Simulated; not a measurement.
System: 1T (CdI2-type) ZrSe2. Method: PBE0-D3(BJ) (PAW).

Settings: plane-wave cutoff 460 eV, 9×9×4 k mesh (along the axes of the cell as run), Fermi–Dirac smearing 0.01 eV, scalar-relativistic PAW data made under PBE.

Cell (relaxed at this level):

ZrSe2 has the trigonal space group P-3m1 (No. 164), the CdI2 type structure, Pearson symbol hP3. Lattice parameters: a = b = 3.733 Å, c = 5.988 Å, α = β = 90.00°, γ = 120.00°. Zr on 1a is coordinated by 6 Se at 2.669 Å (octahedral). Se on 2d sees 3 Zr at 2.669 Å (trigonal pyramidal). (Neighbours: up to the widest gap in distance over summed covalent radii, below 1.35, at either atom; cation-cation and far metal-metal contacts left out.)

Task: Give the computed band gap.

Result: 
* **band gap**: 1.31 eV (on the SCF k mesh)

Measured, for comparison: band gap 1.18 eV (temperature not stated, no zero-point or thermal correction, fundamental, indirect, our sources range from 0.90 to 1.20; as tabulated in Rybak et al. (2022), arXiv:2210.12074).

Spin–orbit coupling is not included.

Computed values are for the static lattice.

Cost on a shared machine: roughly 50 core-minutes.

The program is a first-principles code.
